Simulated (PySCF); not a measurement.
# One shape, several levels: C3H2O (2-cyclopropen-1-one)

Wanted: a comparison of 6 runs (HF/3-21G, B3LYP/6-31G*, B2PLYP/def2-SVPD, B3LYP/def2-SVPD, M06-L/def2-SVPD, wB97M-V/def2-SVPD) of C3H2O (2-cyclopropen-1-one). The job is set up through a Python script.

The calculation is run with PySCF 2.14.0.

2 further runs of the same task are left out: 2 set aside as unsound or not needed.

## Step 1: Starting point

C3H2O: 6 atoms, total charge 0, spin state singlet. SMILES: `O=c1cc1`. Geometry: relaxed at GFN2-xTB.

Bond lengths: O1–C2 1.189 Å, C2–C3 1.431 Å, C2–C4 1.431 Å, C3–C4 1.349 Å, C3–H5 1.067 Å, C4–H6 1.067 Å. Angles: O1–C2–C3 151.9°, O1–C2–C4 151.8°, C3–C2–C4 56.2°, C2–C3–C4 61.9°, C2–C4–C3 61.9°, C2–C3–H5 153.3°, C4–C3–H5 144.8°, C2–C4–H6 153.3°, C3–C4–H6 144.8°.

## Step 2: The energy at HF/3-21G (run 1)

Contents of job.py:

```python
from pyscf import gto

molecule = gto.M(
    atom='''
O     -0.019610    -1.852770     0.848070
C     -0.007630    -0.771420     0.353250
C      0.593690     0.234860    -0.467590
C     -0.585820     0.517640     0.123230
H      1.362040     0.611780    -1.105630
H     -1.342660     1.259910     0.248680
''',
    spin=0,
    max_memory=1860,
    verbose=3,
    charge=0,
    basis='3-21g',
)

calc0 = molecule.RHF()
calc0.conv_tol = 1e-10
calc0.kernel()
if not calc0.converged:
    calc0 = calc0.newton().run(calc0.mo_coeff, calc0.mo_occ)

e_tot = calc0.e_tot
print('Final energy', e_tot)
```

Run with:

```
$ OMP_NUM_THREADS=1 python job.py
```

What it wrote:

```text
converged SCF energy = -188.449039070189
Final energy -188.44903907018886
```

It took 1.6 s on 1 thread of Intel Xeon at 2.70GHz, shared host; peak memory 0.12 GiB.

## Step 3: A single-point energy at B3LYP/6-31G(d) (spherical functions) (run 2)

Contents of input.py:

```python
from pyscf import gto, dft

mol = gto.Mole()
mol.atom = '''
O   -0.019610  -1.852770   0.848070
C   -0.007630  -0.771420   0.353250
C    0.593690   0.234860  -0.467590
C   -0.585820   0.517640   0.123230
H    1.362040   0.611780  -1.105630
H   -1.342660   1.259910   0.248680
'''
mol.max_memory = 1860
mol.verbose = 4
mol.basis = '6-31g*'
mol.spin = 0
mol.build()

ks = dft.RKS(mol)
ks.xc = 'b3lyp'
ks.conv_tol = 1e-10
ks.grids.level = 5
ks.kernel()
if not ks.converged:
    ks = ks.newton().run(ks.mo_coeff, ks.mo_occ)

energy = ks.e_tot
print(f'total energy: {energy:.8f} hartree')
```

Run with:

```
$ OMP_NUM_THREADS=1 python input.py
```

What it wrote:

```text
PySCF version 2.14.0

[INPUT] num. atoms = 6
[INPUT] num. electrons = 28
[INPUT] charge = 0
[INPUT] spin (= nelec alpha-beta = 2S) = 0
[INPUT] symmetry False subgroup None
[INPUT] Mole.unit = angstrom
[INPUT] Symbol           X                Y                Z      unit          X                Y                Z       unit  Magmom
[INPUT]  1 O     -0.019610000000  -1.852770000000   0.848070000000 AA   -0.037057529303  -3.501227871810   1.602620034460 Bohr   0.0
[INPUT]  2 C     -0.007630000000  -0.771420000000   0.353250000000 AA   -0.014418610330  -1.457772527012   0.667545753503 Bohr   0.0
[INPUT]  3 C      0.593690000000   0.234860000000  -0.467590000000 AA    1.121911502893   0.443821077615  -0.883617038585 Bohr   0.0
[INPUT]  4 C     -0.585820000000   0.517640000000   0.123230000000 AA   -1.107039358293   0.978197831120   0.232870950330 Bohr   0.0
[INPUT]  5 H      1.362040000000   0.611780000000  -1.105630000000 AA    2.573882570703   1.156096648486  -2.089337895103 Bohr   0.0
[INPUT]  6 H     -1.342660000000   1.259910000000   0.248680000000 AA   -2.537259678409   2.380884841601   0.469937092657 Bohr   0.0

nuclear repulsion = 96.0287327208753
number of shells = 28
number of NR pGTOs = 116
number of NR cGTOs = 60
basis = 6-31g*
ecp = {}

******** <class 'pyscf.dft.rks.RKS'> ********
method = RKS
initial guess = minao
damping factor = 0
level_shift factor = 0
DIIS = <class 'pyscf.scf.diis.CDIIS'>
diis_start_cycle = 1
diis_space = 8
diis_damp = 0
SCF conv_tol = 1e-10
SCF conv_tol_grad = None
SCF max_cycles = 50
direct_scf = True
direct_scf_tol = 1e-13
XC library pyscf.dft.libxc version 7.0.0
    S. Lehtola, C. Steigemann, M. J.T. Oliveira, and M. A.L. Marques.,  SoftwareX 7, 1–5 (2018)
XC functionals = b3lyp
    P. J. Stephens, F. J. Devlin, C. F. Chabalowski, and M. J. Frisch.,  J. Phys. Chem. 98, 11623 (1994)
radial grids:
    Treutler-Ahlrichs [JCP 102, 346 (1995); DOI:10.1063/1.469408] (M4) radial grids

becke partition: Becke, JCP 88, 2547 (1988); DOI:10.1063/1.454033
pruning grids: <function nwchem_prune>
grids dens level: 5
symmetrized grids: False
atomic radii adjust function: <function treutler_atomic_radii_adjust>
small_rho_cutoff = 0
Set gradient conv threshold to 1e-05
Initial guess from minao.
tot grids = 218992
init E= -191.38507028094
  HOMO = -0.303104841841138  LUMO = -0.0783508008621854  gap/eV = 6.11587
cycle= 1 E= -190.503666168682  delta_E= 0.881  |g|= 0.795  |ddm|= 2.68
  HOMO = -0.0730940527567805  LUMO = -0.0675170350194474  gap/eV = 0.15176
cycle= 2 E= -189.91181954773  delta_E= 0.592  |g|= 1.86  |ddm|= 3.06
  HOMO = -0.217747438444784  LUMO = -0.0150494111029409  gap/eV = 5.51569
cycle= 3 E= -190.63281827347  delta_E= -0.721  |g|= 0.127  |ddm|= 2.34
  HOMO = -0.241949597123563  LUMO = -0.0453773039943002  gap/eV = 5.34900
cycle= 4 E= -190.636552347038  delta_E= -0.00373  |g|= 0.0502  |ddm|= 0.235
  HOMO = -0.235690620994522  LUMO = -0.0367762238595  gap/eV = 5.41274
cycle= 5 E= -190.637200637593  delta_E= -0.000648  |g|= 0.00391  |ddm|= 0.0541
  HOMO = -0.236177272545759  LUMO = -0.0365019530242083  gap/eV = 5.43344
cycle= 6 E= -190.637204012338  delta_E= -3.37e-06  |g|= 0.000667  |ddm|= 0.00569
  HOMO = -0.236199723553934  LUMO = -0.0364934760016222  gap/eV = 5.43428
cycle= 7 E= -190.63720408543  delta_E= -7.31e-08  |g|= 0.00034  |ddm|= 0.00108
  HOMO = -0.236225714856059  LUMO = -0.0364766849552547  gap/eV = 5.43545
cycle= 8 E= -190.637204113437  delta_E= -2.8e-08  |g|= 7.71e-05  |ddm|= 0.000408
  HOMO = -0.236227294129912  LUMO = -0.0364786258774994  gap/eV = 5.43544
cycle= 9 E= -190.637204114642  delta_E= -1.21e-09  |g|= 4.02e-05  |ddm|= 0.000103
  HOMO = -0.236225500147522  LUMO = -0.0364807269405341  gap/eV = 5.43533
cycle= 10 E= -190.637204115056  delta_E= -4.14e-10  |g|= 5.41e-06  |ddm|= 3.95e-05
  HOMO = -0.236225687985947  LUMO = -0.0364800157780438  gap/eV = 5.43536
cycle= 11 E= -190.637204115062  delta_E= -5.8e-12  |g|= 9.83e-07  |ddm|= 7.64e-06
  HOMO = -0.236225927479052  LUMO = -0.0364799709285784  gap/eV = 5.43536
Extra cycle  E= -190.637204115063  delta_E= -1.53e-12  |g|= 1.93e-06  |ddm|= 3.24e-06
converged SCF energy = -190.637204115063
total energy: -190.63720412 hartree
```

It took 11 s on 1 thread of Intel Xeon at 2.70GHz, shared host; peak memory 0.32 GiB.

Runs 3 to 5 aren't shown in full; the table further down has their settings and results.

## Step 4: A single-point energy at wB97M-V/def2-SVPD (run 6)

Contents of run.py:

```python
from pyscf import gto, dft

mol = gto.M(
    atom='''
O     -0.037058    -3.501228     1.602620
C     -0.014419    -1.457773     0.667546
C      1.121912     0.443821    -0.883617
C     -1.107039     0.978198     0.232871
H      2.573883     1.156097    -2.089338
H     -2.537260     2.380885     0.469937
''',
    verbose=4,
    max_memory=1860,
    unit='bohr',
    basis='def2-svpd',
)

mf = dft.RKS(mol, xc='wb97m-v')
mf.grids.level = 5
mf.nlcgrids.level = 1
mf.conv_tol = 1e-10
mf.kernel()
if not mf.converged:
    mf = mf.newton().run(mf.mo_coeff, mf.mo_occ)

energy = mf.e_tot
print('Final energy', energy)
```

Run with:

```
$ OMP_NUM_THREADS=1 python run.py
```

What it wrote:

```text
PySCF version 2.14.0

[... 86 lines left out ...]
converged SCF energy = -190.447360121661
Final energy -190.44736012166078
```

Run time: 89 s. Hardware: 1 thread of Intel Xeon at 2.70GHz, shared host; peak memory 0.55 GiB.

## Step 5: Overview of the runs

```csv
run,level,integration grid,frozen core orbitals,energy (Eh),dipole moment (D),HOMO energy (eV),LUMO energy (eV),wall time
1,HF/3-21G,–,–,-188.449039,4.37,-10.50,3.30,1.6 s
2,B3LYP/6-31G* (spherical functions),5,–,-190.637204,3.89,-6.43,-0.99,11 s
3,B2PLYP/def2-SVPD,5,4,-190.331041,4.54,-8.47,0.18,23 s
4,B3LYP/def2-SVPD,5,–,-190.515011,4.27,-6.86,-1.57,25 s
5,M06-L/def2-SVPD,5,–,-190.498108,4.08,-5.85,-1.99,34 s
6,wB97M-V/def2-SVPD,5,–,-190.447360,4.35,-9.42,0.93,89 s
```

## Step 6: Outcome

```
            quantity          value
 run 6: total energy  -190.44736 Eh
run 6: dipole moment         4.35 D
  run 6: HOMO energy       -9.42 eV
  run 6: LUMO energy        0.93 eV
run 6: HOMO–LUMO gap       10.35 eV
```

**Reading.** The dipole moment (its size) runs from 3.89 D (B3LYP/6-31G*) to 4.54 D (B2PLYP/def2-SVPD). The two ends differ in method and basis. A double hybrid's value is that of its SCF part. The HOMO–LUMO gap runs from 3.86 eV (M06-L/def2-SVPD) to 13.81 eV (HF/3-21G). Totals of different functionals can't be ranked against each other. All runs together took 3.1 min, the longest 89 s.
